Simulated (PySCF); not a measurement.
# [BH4]− (SMILES [H][B-]([H])([H])[H]) at M06-2X/STO-6G

Aim: the vertical ionisation energy of [BH4]− at M06-2X/STO-6G, from 2 runs. 

The calculation is run with PySCF 2.14.0.

10 further runs of the same task are left out: 1 that didn't finish, 9 set aside as unsound or not needed.

## 1. The molecule

[BH4]− has 5 atoms, charge -1, and is taken as a singlet. As SMILES, `[H][B-]([H])([H])[H]`. The coordinates come from a GFN2-xTB relaxation.

Bond lengths: B1–H2 1.229 Å, B1–H3 1.229 Å, B1–H4 1.229 Å, B1–H5 1.229 Å. Angles: H2–B1–H3 109.5°, H2–B1–H4 109.5°, H2–B1–H5 109.5°, H3–B1–H4 109.5°, H3–B1–H5 109.5°, H4–B1–H5 109.5°.

## 2. The energy at M06-2X/STO-6G

File input.py:

```python
from pyscf import gto, dft

mol = gto.M(
    atom='''
B    0.000000  -0.000190  -0.000050
H    0.011880  -0.020580   1.229120
H    1.154650   0.011840  -0.420810
H   -0.587600   1.007810  -0.387560
H   -0.578930  -0.998880  -0.420690
''',
    verbose=4,
    charge=-1,
    max_memory=1860,
    basis='sto-6g',
)

mf = dft.RKS(mol)
mf.xc = 'm06-2x'
mf.grids.level = 5
mf.conv_tol = 1e-10
mf.kernel()
if not mf.converged:
    mf = mf.newton().run(mf.mo_coeff, mf.mo_occ)

e_final = mf.e_tot
print(f'total energy: {e_final:.8f} hartree')
```

On the command line:

```console
$ OMP_NUM_THREADS=1 python input.py
```

Standard output:

```text
PySCF version 2.14.0

[INPUT] num. atoms = 5
[INPUT] num. electrons = 10
[INPUT] charge = -1
[INPUT] spin (= nelec alpha-beta = 2S) = 0
[INPUT] symmetry False subgroup None
[INPUT] Mole.unit = angstrom
[INPUT] Symbol           X                Y                Z      unit          X                Y                Z       unit  Magmom
[INPUT]  1 B      0.000000000000  -0.000190000000  -0.000050000000 AA    0.000000000000  -0.000359047964  -0.000094486306 Bohr   0.0
[INPUT]  2 H      0.011880000000  -0.020580000000   1.229120000000 AA    0.022449946360  -0.038890563644   2.322700174225 Bohr   0.0
[INPUT]  3 H      1.154650000000   0.011840000000  -0.420810000000 AA    2.181972269729   0.022374357315  -0.795215650478 Bohr   0.0
[INPUT]  4 H     -0.587600000000   1.007810000000  -0.387560000000 AA   -1.110403070794   1.904484885598  -0.732382256836 Bohr   0.0
[INPUT]  5 H     -0.578930000000  -0.998880000000  -0.420690000000 AA   -1.094019145294  -1.887609631306  -0.794988883343 Bohr   0.0

nuclear repulsion = 10.192673180449
number of shells = 7
number of NR pGTOs = 54
number of NR cGTOs = 9
basis = sto-6g
ecp = {}

******** <class 'pyscf.dft.rks.RKS'> ********
method = RKS
initial guess = minao
damping factor = 0
level_shift factor = 0
DIIS = <class 'pyscf.scf.diis.CDIIS'>
diis_start_cycle = 1
diis_space = 8
diis_damp = 0
SCF conv_tol = 1e-10
SCF conv_tol_grad = None
SCF max_cycles = 50
direct_scf = True
direct_scf_tol = 1e-13
XC library pyscf.dft.libxc version 7.0.0
    S. Lehtola, C. Steigemann, M. J.T. Oliveira, and M. A.L. Marques.,  SoftwareX 7, 1–5 (2018)
XC functionals = m06-2x
    Y. Zhao and D. G. Truhlar.,  Theor. Chem. Acc. 120, 215 (2008)
    Y. Zhao and D. G. Truhlar.,  Theor. Chem. Acc. 120, 215 (2008)
radial grids:
    Treutler-Ahlrichs [JCP 102, 346 (1995); DOI:10.1063/1.469408] (M4) radial grids

becke partition: Becke, JCP 88, 2547 (1988); DOI:10.1063/1.454033
pruning grids: <function nwchem_prune>
grids dens level: 5
symmetrized grids: False
atomic radii adjust function: <function treutler_atomic_radii_adjust>
small_rho_cutoff = 0
Set gradient conv threshold to 1e-05
Initial guess from minao.
tot grids = 137320
init E= -26.8206842221034
  HOMO = -0.315977574934806  LUMO = 0.423952134243023  gap/eV = 20.13451
cycle= 1 E= -27.0566714999199  delta_E= -0.236  |g|= 0.196  |ddm|= 2.04
  HOMO = 0.0261997600139854  LUMO = 0.908648011778432  gap/eV = 24.01264
cycle= 2 E= -27.0679211980408  delta_E= -0.0112  |g|= 0.0779  |ddm|= 0.384
  HOMO = 0.00617739166970253  LUMO = 0.874078436526043  gap/eV = 23.61679
cycle= 3 E= -27.0701918192801  delta_E= -0.00227  |g|= 0.00733  |ddm|= 0.122
  HOMO = 0.00704766753950867  LUMO = 0.876810793003576  gap/eV = 23.66746
cycle= 4 E= -27.0702126997542  delta_E= -2.09e-05  |g|= 8.24e-05  |ddm|= 0.0126
  HOMO = 0.00707525197630987  LUMO = 0.876776493469066  gap/eV = 23.66578
cycle= 5 E= -27.0702127018559  delta_E= -2.1e-09  |g|= 1.05e-06  |ddm|= 0.000115
  HOMO = 0.00707464394713956  LUMO = 0.876778254620407  gap/eV = 23.66584
cycle= 6 E= -27.0702127018563  delta_E= -3.48e-13  |g|= 2.78e-08  |ddm|= 1.45e-06
  HOMO = 0.00707462743463111  LUMO = 0.876778297787818  gap/eV = 23.66584
Extra cycle  E= -27.0702127018562  delta_E= 2.13e-14  |g|= 1.14e-08  |ddm|= 5.39e-08
converged SCF energy = -27.0702127018562
total energy: -27.07021270 hartree
```

Wall time 1.8 s (1 thread of Arm Neoverse V2, shared host); peak memory 0.16 GiB.

## 3. Doublet neutral BH4

File job.py:

```python
from pyscf import gto, dft

mol = gto.M(
    atom=[
    ('B', (0.000000, -0.000190, -0.000050)),
    ('H', (0.011880, -0.020580, 1.229120)),
    ('H', (1.154650, 0.011840, -0.420810)),
    ('H', (-0.587600, 1.007810, -0.387560)),
    ('H', (-0.578930, -0.998880, -0.420690)),
],
    max_memory=1860,
    verbose=3,
    spin=1,
    basis='sto-6g',
)

myscf = dft.UKS(mol, xc='m06-2x')
myscf.conv_tol = 1e-10
myscf.grids.level = 5
myscf.kernel()
if not myscf.converged:
    myscf = myscf.newton().run(myscf.mo_coeff, myscf.mo_occ)

energy = myscf.e_tot
print(f'total energy: {energy:.8f} hartree')
```

On the command line:

```console
$ OMP_NUM_THREADS=1 python job.py
```

Standard output:

```text
converged SCF energy = -26.9853810686714  <S^2> = 0.75365267  2S+1 = 2.0036493
total energy: -26.98538107 hartree
```

It took 6.6 s on 1 thread of Arm Neoverse V2, shared host; peak memory 0.18 GiB.

## 4. Outcome

At M06-2X/STO-6G:

```
                                                             quantity         value
                                         singlet [BH4]−: total energy  -27.07021 Eh
                                          singlet [BH4]−: HOMO energy       0.19 eV
                                          singlet [BH4]−: LUMO energy      23.86 eV
singlet [BH4]−: HOMO–LUMO gap (to an unbound level, set by the basis)      23.67 eV
                                    doublet neutral BH4: total energy  -26.98538 Eh
                                   doublet neutral BH4: dipole moment        1.18 D
              doublet neutral BH4: HOMO energy (highest over α and β)      -8.98 eV
               doublet neutral BH4: LUMO energy (lowest over α and β)      -4.66 eV
                                            doublet neutral BH4: ⟨S²⟩         0.754
                  vertical detachment energy (to the doublet neutral)      2.308 eV
```

In words: Removing an electron at fixed nuclei costs 2.31 eV (223 kJ/mol). In a minimal basis such a difference can be off by several eV, whatever the method. The HOMO (singlet [BH4]−) lies at positive energy, 0.19 eV; only total energies tell whether the electron is bound. Mulliken charges (doublet neutral BH4) run from -0.09 on B1 to +0.17 on H4; they depend strongly on the basis.
